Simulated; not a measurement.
# SiH₃+ (quintet): one geometry, many settings

What do other methods and options give for SiH₃+ (quintet) at this geometry, and how long do they take?

The runs use an electronic-structure code, Gaussian basis; the settings change from run to run.

15 further runs of the same task are left out: 2 for a known fault of the program, 3 that didn't finish, 10 set aside as unsound or not needed.

## Step 1: The system

The geometry is a PBE0/def2-TZVP stationary point (not a proven minimum) of the parent state, kept for this charge and spin.

4 atoms, charge 1, spin multiplicity 5.

Atoms are counted from 1 here; the program's logs count them from 0.

Bond lengths: Si1–H2 1.492 Å, Si1–H3 1.694 Å, Si1–H4 1.694 Å. Angles: H2–Si1–H3 105.3°, H2–Si1–H4 105.3°, H3–Si1–H4 30.1°.

As a file:

```csv
atom,x (Å),y (Å),z (Å)
Si1,0.00000,0.06765,-0.07871
H2,0.00000,-1.22550,-0.82344
H3,0.43932,-0.32976,1.50834
H4,-0.43932,-0.32976,1.50834
```

## Step 2: BCCD(T)/aug-cc-pVDZ

The input, in.yaml:

```yaml
crystal:
  periodic: [false, false, false]
  atoms:
    - {symbol: Si, position_ang: [0.000000, 0.067650, -0.078712]}
    - {symbol: H, position_ang: [0.000000, -1.225497, -0.823444]}
    - {symbol: H, position_ang: [0.439321, -0.329762, 1.508342]}
    - {symbol: H, position_ang: [-0.439321, -0.329762, 1.508342]}
basis:
  gaussian: {orbitals: aug-cc-pVDZ}
total_charge: 1
magnetization: {spin_polarized: true, initial_magnetization: 4}
hamiltonian: {xc: {name: B3LYP}}
correlation: {method: bccd_t, electrons: valence}
scf: {omitted_lower_state_checks: [cluster_reference]}
```

The run is started by

```
> dft run in.yaml --threads 1 --pin off --events-out ev --progress --plain --max-ram 2393MiB
```

What it wrote:

```text
Functional definition: B3LYP
  name "B3LYP"
  cite "Stephens, Devlin, Chabalowski & Frisch, J. Phys. Chem. 98, 11623 (1994) doi:10.1021/j100096a001"
  cite "Becke, Phys. Rev. A 38, 3098 (1988) doi:10.1103/PhysRevA.38.3098"
  cite "Lee, Yang & Parr, Phys. Rev. B 37, 785 (1988) doi:10.1103/PhysRevB.37.785"
  cite "Vosko, Wilk & Nusair, Can. J. Phys. 58, 1200 (1980) doi:10.1139/p80-159"
  parameter a0 = 0.2
  parameter ax = 0.72
  parameter ac = 0.81
  exchange = (1 - a0 - ax)*slater_x + ax*b88_x + a0*exact_x
  correlation = (1 - ac)*vwn_rpa_c + ac*lyp_c
these checks for a lower state are left out or cut short: cluster_reference
531 factors; integrals over basis functions are off by at most 7.2e-4 eV
mean field evaluation 1: about -7904.2688 eV, gradient 1.1e1 eV
mean field evaluation 2: about -7904.2668 eV, gradient 1.1e1 eV
mean field evaluation 4: about -7905.4143 eV, gradient 2.6e0 eV
mean field evaluation 8: about -7905.4898 eV, gradient 4.3e-2 eV
mean field evaluation 16: about -7905.4899 eV, gradient 3.4e-5 eV
mean field -7905.48989825 eV, -290.5213952273 hartree, gradient 4.7e-6 eV, S^2 6.001386; 0 other end points of the search recorded, 0 dependent functions left out
5 core orbitals not correlated: weight in the atoms' cores, before any rotation towards them, 1.000 or more for the frozen orbitals, at most 0.000 for the correlated occupied ones
reference -7889.79692367 eV, -289.9446890485 hartree; 5, 1 occupied and 44, 48 virtual orbitals, 531 factors
second order -1.86897853 eV of doubles, -0.15674741 eV of singles
cycle   1  -2.35200199 eV  change   -3.2e-1 eV  update   4.6e-2
cycle   2  -2.46315929 eV  change   -1.1e-1 eV  update   1.7e-2
cycle   3  -2.47459510 eV  change   -1.1e-2 eV  update   5.9e-3
cycle   4  -2.47492316 eV  change   -3.3e-4 eV  update   2.9e-3
cycle   5  -2.47411229 eV  change    8.1e-4 eV  update   1.2e-3
cycle   6  -2.47359715 eV  change    5.2e-4 eV  update   6.1e-4
cycle   7  -2.47352198 eV  change    7.5e-5 eV  update   2.8e-4
cycle   8  -2.47341909 eV  change    1.0e-4 eV  update   1.0e-4
cycle   9  -2.47339455 eV  change    2.5e-5 eV  update   5.7e-5
cycle  10  -2.47340335 eV  change   -8.8e-6 eV  update   3.5e-5
cycle  11  -2.47340440 eV  change   -1.0e-6 eV  update   2.1e-5
cycle  12  -2.47340359 eV  change    8.1e-7 eV  update   1.2e-5
cycle  13  -2.47340320 eV  change    3.9e-7 eV  update   4.1e-6
perturbative correction -0.06096023 eV, -0.0022402473 hartree
Total energy: -7892.33128711 eV, -290.0378251869 hartree
Checks for a lower state left out: cluster_reference
```

Run time: 2 s. Hardware: 1 thread of Arm Neoverse V2, shared host.

From the report: ⟨S²⟩ of the determinant 6.001 (pure quintet: 6.00); correlation -2.5344 eV; largest double amplitude 0.07.

## Step 3: BCCD on ROHF/STO-3G

The input, in.yaml:

```yaml
crystal:
  periodic: [false, false, false]
  atoms:
    - {symbol: Si, position_ang: [0.000000, 0.067650, -0.078712]}
    - {symbol: H, position_ang: [0.000000, -1.225497, -0.823444]}
    - {symbol: H, position_ang: [0.439321, -0.329762, 1.508342]}
    - {symbol: H, position_ang: [-0.439321, -0.329762, 1.508342]}
basis:
  gaussian: {orbitals: STO-3G}
total_charge: 1
magnetization: {spin_polarized: false, initial_magnetization: 4}
hamiltonian: {pseudopotentials: {relativity: scalar}}
correlation: {method: bccd, electrons: outside_noble_gas}
accuracy: high
```

Same command.

What it wrote:

```text
Functional definition: HF
  name "HF"
  cite "Fock, Z. Phys. 61, 126 (1930) doi:10.1007/BF01340294"
  parent pbe
  exchange = exact_x
  correlation = 0
181 factors; integrals over basis functions are off by at most 1.6e-8 eV
mean field evaluation 1: about -7809.6076 eV, gradient 6.0e0 eV
mean field evaluation 2: about -7809.6656 eV, gradient 6.0e0 eV
mean field evaluation 4: about -7810.6025 eV, gradient 1.3e0 eV
mean field evaluation 8: about -7810.6549 eV, gradient 6.1e-2 eV
mean field evaluation 16: about -7810.3003 eV, gradient 2.6e0 eV
mean field evaluation 32: about -7808.8151 eV, gradient 4.2e0 eV
mean field -7810.65516333 eV, -287.0362830000 hartree, gradient 2.5e-8 eV, S^2 6.000000; 1 other end points of the search recorded, 0 dependent functions left out
determinant -7810.65516333 eV, -287.0362830000 hartree, with singles and doubles -7811.46286271 eV, -287.0659654051 hartree
determinant -7808.07787191 eV, -286.9415692873 hartree, with singles and doubles -7808.87605674 eV, -286.9709020390 hartree
5 core orbitals not correlated: weight in the atoms' cores, before any rotation towards them, 1.000 or more for the frozen orbitals, at most 0.000 for the correlated occupied ones
reference -7810.65516333 eV, -287.0362830000 hartree; 5, 1 occupied and 2, 6 virtual orbitals, 181 factors
second order -0.45234282 eV of doubles, -0.00042887 eV of singles
cycle   1  -0.81017522 eV  change   -2.5e-3 eV  update   2.5e-3
cycle   2  -0.80967623 eV  change    5.0e-4 eV  update   1.3e-3
cycle   3  -0.80968216 eV  change   -5.9e-6 eV  update   5.7e-4
cycle   4  -0.81001282 eV  change   -3.3e-4 eV  update   2.5e-4
cycle   5  -0.81019299 eV  change   -1.8e-4 eV  update   7.6e-5
cycle   6  -0.81021643 eV  change   -2.3e-5 eV  update   2.9e-5
cycle   7  -0.81019686 eV  change    2.0e-5 eV  update   1.4e-5
cycle   8  -0.81018853 eV  change    8.3e-6 eV  update   5.6e-6
cycle   9  -0.81018835 eV  change    1.8e-7 eV  update   2.0e-6
cycle  10  -0.81018806 eV  change    2.9e-7 eV  update   8.1e-7
cycle  11  -0.81018771 eV  change    3.5e-7 eV  update   2.1e-7
cycle  12  -0.81018761 eV  change    1.0e-7 eV  update   6.5e-8
cycle  13  -0.81018761 eV  change    3.7e-9 eV  update   2.1e-8
cycle  14  -0.81018760 eV  change    1.2e-8 eV  update   9.2e-9
cycle  15  -0.81018763 eV  change   -3.3e-8 eV  update   1.8e-8
cycle  16  -0.81018764 eV  change   -1.2e-8 eV  update   8.1e-9
cycle  17  -0.81018764 eV  change  -8.3e-10 eV  update   2.4e-9
cycle  18  -0.81018764 eV  change   5.8e-10 eV  update  8.4e-10
cycle  19  -0.81018764 eV  change  -1.8e-10 eV  update  3.1e-10
Total energy: -7811.46535097 eV, -287.0660568467 hartree
Relativity: scalar
```

Run time: 0.24 s. Hardware: 1 thread of Arm Neoverse V2, shared host.

From the report: correlation -0.8102 eV; largest double amplitude 0.09.

## Step 4: MRCISD+Q(relaxed)(4,6)/def2-SVP

Changes to in.yaml since step 3:

```diff
@@ -8,7 +8,6 @@
 basis:
-  gaussian: {orbitals: STO-3G}
+  gaussian: {orbitals: def2-SVP}
 total_charge: 1
 magnetization: {spin_polarized: false, initial_magnetization: 4}
-hamiltonian: {pseudopotentials: {relativity: scalar}}
-correlation: {method: bccd, electrons: outside_noble_gas}
-accuracy: high
+correlation: {method: fic_mrcisd_q_relaxed, electrons: outside_noble_gas, active_space: {window: {electrons: 4, orbitals: 6}}}
+scf: {lower_state_search: light}
```

Same command.

What it wrote:

```text
Functional definition: HF
  name "HF"
  cite "Fock, Z. Phys. 61, 126 (1930) doi:10.1007/BF01340294"
  parent pbe
  exchange = exact_x
  correlation = 0
325 factors; integrals over basis functions are off by at most 9.5e-4 eV
mean field evaluation 1: about -7886.0806 eV, gradient 8.8e0 eV
mean field evaluation 2: about -7886.0807 eV, gradient 8.8e0 eV
mean field evaluation 4: about -7887.3831 eV, gradient 1.9e0 eV
mean field evaluation 8: about -7887.4865 eV, gradient 1.1e-3 eV
mean field evaluation 16: about -7887.4809 eV, gradient 3.7e-1 eV
mean field -7887.48649138 eV, -289.8597822280 hartree, gradient 2.8e-6 eV, S^2 6.000000; 3 other end points of the search recorded, 0 dependent functions left out
reference -7887.48649138 eV, -289.8597822280 hartree; 10, 6 occupied and 23, 27 virtual orbitals, 325 factors
state -7887.59000100 eV, -289.8635861361 hartree
contracted CI cycle   1: correlation 0.00000000 eV, 0.0000000000 hartree, residual 1.01e1 eV
contracted CI cycle   2: correlation -1.78126857 eV, -0.0654604125 hartree, residual 2.11e0 eV
contracted CI cycle   3: correlation -1.89784751 eV, -0.0697446096 hartree, residual 8.72e-1 eV
contracted CI cycle   4: correlation -1.92049951 eV, -0.0705770551 hartree, residual 4.45e-1 eV
contracted CI cycle   5: correlation -1.92763492 eV, -0.0708392767 hartree, residual 2.57e-1 eV
contracted CI cycle   6: correlation -1.92966529 eV, -0.0709138913 hartree, residual 1.13e-1 eV
contracted CI cycle   7: correlation -1.92994688 eV, -0.0709242396 hartree, residual 3.32e-2 eV
contracted CI cycle   8: correlation -1.92997667 eV, -0.0709253344 hartree, residual 1.23e-2 eV
contracted CI cycle   9: correlation -1.92998149 eV, -0.0709255114 hartree, residual 6.07e-3 eV
contracted CI cycle  10: correlation -1.92998299 eV, -0.0709255669 hartree, residual 3.90e-3 eV
contracted CI cycle  11: correlation -1.92998355 eV, -0.0709255872 hartree, residual 2.18e-3 eV
contracted CI cycle  12: correlation -1.92998367 eV, -0.0709255916 hartree, residual 7.88e-4 eV
state -7887.59000100 eV, -289.8635861361 hartree; corrected -7889.63655794 eV, -289.9387957167 hartree
Total energy: -7889.63655794 eV, -289.9387957167 hartree
```

Wall time 1 s (1 thread of Arm Neoverse V2, shared host).

From the report: 8 determinants; active occupations 1.00, 1.00, 1.00, 1.00, 0.00, 0.00.

## Step 5: HF/6-31G*

The input, in.yaml:

```yaml
crystal:
  periodic: [false, false, false]
  atoms:
    - {symbol: Si, position_ang: [0.000000, 0.067650, -0.078712]}
    - {symbol: H, position_ang: [0.000000, -1.225497, -0.823444]}
    - {symbol: H, position_ang: [0.439321, -0.329762, 1.508342]}
    - {symbol: H, position_ang: [-0.439321, -0.329762, 1.508342]}
basis:
  gaussian: {orbitals: "6-31G*", fitting: {mean_field: def2-universal-jkfit}}
total_charge: 1
magnetization: {spin_polarized: false, initial_magnetization: 4}
hamiltonian: {xc: hf}
accuracy: high
output: {orbitals: {seedname: orbitals}}
```

The command is unchanged.

What it wrote:

```text
Functional definition: HF
  name "HF"
  cite "Fock, Z. Phys. 61, 126 (1930) doi:10.1007/BF01340294"
  parent pbe
  exchange = exact_x
  correlation = 0
182 factors; integrals over basis functions are off by at most 8.5e-2 eV
mean field evaluation 1: about -7887.6736 eV, gradient 8.7e0 eV
mean field evaluation 2: about -7888.6401 eV, gradient 3.0e0 eV
mean field evaluation 4: about -7888.9897 eV, gradient 7.0e-1 eV
mean field evaluation 8: about -7889.0011 eV, gradient 2.7e-8 eV
mean field evaluation 16: about -7888.9945 eV, gradient 2.9e-1 eV
mean field evaluation 32: about -7887.4402 eV, gradient 7.2e0 eV
mean field -7889.00113926 eV, -289.9154445109 hartree, gradient 2.7e-8 eV, S^2 6.000000; 0 other end points of the search recorded, 0 dependent functions left out
reference -7889.00113926 eV, -289.9154445109 hartree; 10, 6 occupied and 15, 19 virtual orbitals, 182 factors
Total energy: -7889.00113926 eV, -289.9154445109 hartree
```

Run time: 0.09 s. Hardware: 1 thread of Arm Neoverse V2, shared host.

## Step 6: BCCD(T) on UHF/6-31G*

The input, in.yaml:

```yaml
crystal:
  periodic: [false, false, false]
  atoms:
    - {symbol: Si, position_ang: [0.000000, 0.067650, -0.078712]}
    - {symbol: H, position_ang: [0.000000, -1.225497, -0.823444]}
    - {symbol: H, position_ang: [0.439321, -0.329762, 1.508342]}
    - {symbol: H, position_ang: [-0.439321, -0.329762, 1.508342]}
basis:
  gaussian: {orbitals: "6-31G*"}
total_charge: 1
magnetization: {spin_polarized: true, initial_magnetization: 4}
correlation: {method: bccd_t, electrons: outside_noble_gas}
scf: {lower_state_search: off}
```

Launched as before.

What it wrote:

```text
Functional definition: HF
  name "HF"
  cite "Fock, Z. Phys. 61, 126 (1930) doi:10.1007/BF01340294"
  parent pbe
  exchange = exact_x
  correlation = 0
these checks for a lower state are left out or cut short: stability, starts, cluster_reference, orbital_swaps, neighbouring_geometries, increment
261 factors; integrals over basis functions are off by at most 8.3e-4 eV
mean field evaluation 1: about -7887.8745 eV, gradient 7.6e0 eV
mean field evaluation 2: about -7887.8843 eV, gradient 7.6e0 eV
mean field evaluation 4: about -7888.8762 eV, gradient 1.8e0 eV
mean field evaluation 8: about -7889.0353 eV, gradient 3.9e-3 eV
mean field -7889.03528974 eV, -289.9166995178 hartree, gradient 6.1e-6 eV, S^2 6.002090; 0 other end points of the search recorded, 0 dependent functions left out
5 core orbitals not correlated: weight in the atoms' cores, before any rotation towards them, 1.000 or more for the frozen orbitals, at most 0.000 for the correlated occupied ones
reference -7889.03528974 eV, -289.9166995178 hartree; 5, 1 occupied and 15, 19 virtual orbitals, 261 factors
second order -1.10873227 eV of doubles, -0.00000000 eV of singles
cycle   1  -1.40663227 eV  change   -3.0e-1 eV  update   4.9e-2
cycle   2  -1.56135911 eV  change   -1.5e-1 eV  update   2.6e-2
cycle   3  -1.58318472 eV  change   -2.2e-2 eV  update   1.5e-2
cycle   4  -1.59051125 eV  change   -7.3e-3 eV  update   6.7e-3
cycle   5  -1.58822340 eV  change    2.3e-3 eV  update   2.1e-3
cycle   6  -1.58794374 eV  change    2.8e-4 eV  update   1.1e-3
cycle   7  -1.58842462 eV  change   -4.8e-4 eV  update   7.2e-4
cycle   8  -1.58765225 eV  change    7.7e-4 eV  update   4.2e-4
cycle   9  -1.58805181 eV  change   -4.0e-4 eV  update   1.9e-4
cycle  10  -1.58810613 eV  change   -5.4e-5 eV  update   7.4e-5
cycle  11  -1.58809850 eV  change    7.6e-6 eV  update   2.6e-5
cycle  12  -1.58810068 eV  change   -2.2e-6 eV  update   8.2e-6
cycle  13  -1.58810222 eV  change   -1.5e-6 eV  update   2.5e-6
perturbative correction -0.03185601 eV, -0.0011706867 hartree
Total energy: -7890.65524797 eV, -289.9762318848 hartree
Checks for a lower state left out: stability, starts, cluster_reference, orbital_swaps, neighbouring_geometries, increment
```

It took 0.3 s on 1 thread of Arm Neoverse V2, shared host.

From the report: ⟨S²⟩ of the determinant 6.002 (pure quintet: 6.00); correlation -1.6200 eV; largest double amplitude 0.08.

## Step 7: CCSD(T) on ROHF/6-31++G**

The input, in.yaml:

```yaml
crystal:
  periodic: [false, false, false]
  atoms:
    - {symbol: Si, position_ang: [0.000000, 0.067650, -0.078712]}
    - {symbol: H, position_ang: [0.000000, -1.225497, -0.823444]}
    - {symbol: H, position_ang: [0.439321, -0.329762, 1.508342]}
    - {symbol: H, position_ang: [-0.439321, -0.329762, 1.508342]}
basis:
  gaussian: {orbitals: "6-31++G**", fitting: {mean_field: def2-universal-jkfit}}
total_charge: 1
magnetization: {spin_polarized: false, initial_magnetization: 4}
correlation: {method: ccsd_t, electrons: all}
accuracy: high
scf: {lower_state_search: full}
output: {forces: true}
```

Launched as before.

What it wrote:

```text
Functional definition: HF
  name "HF"
  cite "Fock, Z. Phys. 61, 126 (1930) doi:10.1007/BF01340294"
  parent pbe
  exchange = exact_x
  correlation = 0
182 factors; integrals over basis functions are off by at most 3.5e-1 eV
mean field evaluation 1: about -7887.9827 eV, gradient 9.1e0 eV
mean field evaluation 2: about -7889.0781 eV, gradient 3.2e0 eV
mean field evaluation 4: about -7889.4764 eV, gradient 1.0e0 eV
mean field evaluation 8: about -7889.5053 eV, gradient 1.2e-8 eV
mean field evaluation 16: about -7889.5008 eV, gradient 4.0e-1 eV
mean field evaluation 32: about -7889.5053 eV, gradient 1.2e-3 eV
mean field evaluation 64: about -7889.5053 eV, gradient 1.8e-8 eV
mean field evaluation 96: about -7887.2456 eV, gradient 6.8e-2 eV
mean field -7889.50531697 eV, -289.9339727001 hartree, gradient 1.2e-8 eV, S^2 6.000000; 9 other end points of the search recorded, 0 dependent functions left out
mean field evaluation 128: about -7889.3891 eV, gradient 1.9e0 eV
determinant -7889.50531697 eV, -289.9339727001 hartree, with singles and doubles -7891.72337701 eV, -290.0154849028 hartree
determinant -7888.07321765 eV, -289.8813440206 hartree, with singles and doubles -7890.17499772 eV, -289.9585830137 hartree
determinant -7887.24570630 eV, -289.8509335394 hartree, with singles and doubles -7889.58404933 eV, -289.9368660608 hartree
reference -7889.50531697 eV, -289.9339727001 hartree; 10, 6 occupied and 31, 35 virtual orbitals, 182 factors
second order -1.72312793 eV of doubles, -0.03446463 eV of singles
cycle   1  -2.20559887 eV  change   -2.8e-1 eV  update   1.7e-2
cycle   2  -2.21560770 eV  change   -1.0e-2 eV  update   6.1e-3
cycle   3  -2.22125343 eV  change   -5.6e-3 eV  update   3.1e-3
cycle   4  -2.22434919 eV  change   -3.1e-3 eV  update   1.6e-3
cycle   5  -2.22518499 eV  change   -8.4e-4 eV  update   6.2e-4
cycle   6  -2.22566495 eV  change   -4.8e-4 eV  update   2.6e-4
cycle   7  -2.22578181 eV  change   -1.2e-4 eV  update   1.1e-4
cycle   8  -2.22579344 eV  change   -1.2e-5 eV  update   6.2e-5
cycle   9  -2.22579726 eV  change   -3.8e-6 eV  update   4.1e-5
cycle  10  -2.22578583 eV  change    1.1e-5 eV  update   2.2e-5
cycle  11  -2.22578354 eV  change    2.3e-6 eV  update   7.3e-6
cycle  12  -2.22578363 eV  change   -9.3e-8 eV  update   2.2e-6
cycle  13  -2.22578409 eV  change   -4.6e-7 eV  update   6.1e-7
cycle  14  -2.22578431 eV  change   -2.2e-7 eV  update   1.8e-7
cycle  15  -2.22578434 eV  change   -3.1e-8 eV  update   6.7e-8
cycle  16  -2.22578436 eV  change   -1.8e-8 eV  update   2.9e-8
cycle  17  -2.22578435 eV  change    8.9e-9 eV  update   1.6e-8
cycle  18  -2.22578436 eV  change   -8.3e-9 eV  update   2.8e-8
cycle  19  -2.22578436 eV  change  -7.4e-10 eV  update   9.1e-9
cycle  20  -2.22578436 eV  change    1.9e-9 eV  update   3.5e-9
cycle  21  -2.22578435 eV  change    2.9e-9 eV  update   1.8e-9
cycle  22  -2.22578435 eV  change    1.5e-9 eV  update  7.9e-10
cycle  23  -2.22578435 eV  change   6.6e-10 eV  update  3.0e-10
perturbative correction -0.04762937 eV, -0.0017503469 hartree
the calculation of the forces begins
Total energy: -7891.77873069 eV, -290.0175191131 hartree
Atom 0 at     0.000000     0.067650    -0.078712 Å, force    -0.000000     4.471623    -2.833829 eV/Å
Atom 1 at     0.000000    -1.225497    -0.823444 Å, force    -0.000000    -3.391622    -2.163618 eV/Å
Atom 2 at     0.439321    -0.329762     1.508342 Å, force    -0.684043    -0.540000     2.498723 eV/Å
Atom 3 at    -0.439321    -0.329762     1.508342 Å, force     0.684043    -0.540000     2.498723 eV/Å
Dipole moment:    -0.000000    -0.391379     0.084679 e Å
```

It took 7 s on 1 thread of Arm Neoverse V2, shared host.

From the report: correlation -2.2734 eV; T1 0.020; largest double amplitude 0.07.

## Step 8: All runs side by side

```csv
level,correlated,functions,energy (eV),time
BCCD(T)/aug-cc-pVDZ (on B3LYP orbitals),valence,54,-7892.3313,2 s
BCCD on ROHF/STO-3G (relativity set),outside noble gas,12,-7811.4654,0.24 s
"MRCISD+Q(relaxed)(4,6)/def2-SVP",outside noble gas,33,-7889.6366,1 s
HF/6-31G*,,25,-7889.0011,0.09 s
BCCD(T) on UHF/6-31G*,outside noble gas,25,-7890.6552,0.3 s
CCSD(T) on ROHF/6-31++G**,all,41,-7891.7787,7 s
```

## Step 9: Summary of results

| quantity | value |
| --- | --- |
| runs | 6 |
| quickest | HF/6-31G*, 0.09 s |
| slowest | CCSD(T) on ROHF/6-31++G**, 7 s |

In words: Total energies in different bases, with other cores or another treatment of relativity can't be set against each other. CCSD(T) on ROHF/6-31++G** took 78 times as long as HF/6-31G*; the jobs differ in more than the method.
